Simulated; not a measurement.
According to plane-wave PAW r²SCAN, BaTiO3 in the cubic perovskite structure (Pm-3m) relaxes to a = 3.994 Å. Ba has 12 nearest neighbours from 2.82 Å (cuboctahedral); Ti has 6 nearest neighbours from 2.00 Å (octahedral). Against the elements it lies at -3.37 eV/atom, with no fitted shifts.

It is gapped at this level: 2.18 eV (indirect). The valence maximum lies at R and the conduction minimum at Γ. HSE06 on the same cell gives 3.21 eV. Gap from r²SCAN with spin–orbit coupling: 2.16 eV.

The bulk modulus is 181 GPa. The relaxed-ion elastic constants in GPa are C11 = 315, C12 = 114, C44 = 133. The elastic constants imply a Debye temperature near 624 K. Perturbation theory gives ε∞ = 6.04. Born charges are Ba +2.74, Ti +7.21, O -3.32 e. The phonon dispersion is unstable, down to 227i cm⁻¹. Without the LO–TO term the highest mode at Γ lies at 472 cm⁻¹. Bader charges are Ba +1.57, Ti +2.32, O -1.30 e.

Measured, for comparison: gap (eV) 3.20 [temperature not stated; as given in Yu-ichiro Matsushita, Kazuma Nakamura, Atsushi Oshiyama, Physical Review B (2011), arXiv:1104.2769] against 2.18 (2.16 with spin–orbit coupling); HSE06 3.21; a (Å) 4.001 [high temperature; as given in Yubo Zhang, Jianwei Sun, John P. Perdew et al., Physical review. B. (2017), arXiv:1702.04817] against 3.994; B₀ (GPa) 162 [temperature not stated; as given in Yu-ichiro Matsushita, Kazuma Nakamura, Atsushi Oshiyama, Physical Review B (2011), arXiv:1104.2769] against 181. The calculation is for a static lattice.

This is a known high-temperature phase of the composition, computed here at zero pressure and temperature. The cell was relaxed with r²SCAN under the symmetry of its start. No spin polarisation was allowed. The references are the lowest solids computed at this level, not always the standard phases (solids in place of the gases). Scalar-relativistic: spin–orbit coupling is off unless named, which matters more the heavier the elements.

Potentials: the earlier of the program's two PAW sets. The files were generated under PBE; for other functionals the program regenerates the frozen cores, and for LDA and PBEsol the local potential too.
